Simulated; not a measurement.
Band gap of fluorite SrCl2 at the measured cell as the share of exact exchange is varied in the screened HSE06 form (plane-wave PAW, no spin–orbit coupling; the standard share is 25 %).

| exact exchange (%) | gap (eV) |
|---|---|
| 5 | … |
| 15 | … |
| 20 | … |
| 30 | 6.89 |

Q: Complete the blanks.

A: 
- 5, gap (eV): 5.60
- 15, gap (eV): 6.11
- 20, gap (eV): 6.37

Where the gap is open it grows by about 0.52 eV for each 10 % of exact exchange.

The reference gap, 7.5 eV (measured, temperature not stated, not corrected to a static lattice; as tabulated in Aguado et al. (1999), arXiv:cond-mat/9901145), lies above all open gaps of this scan.
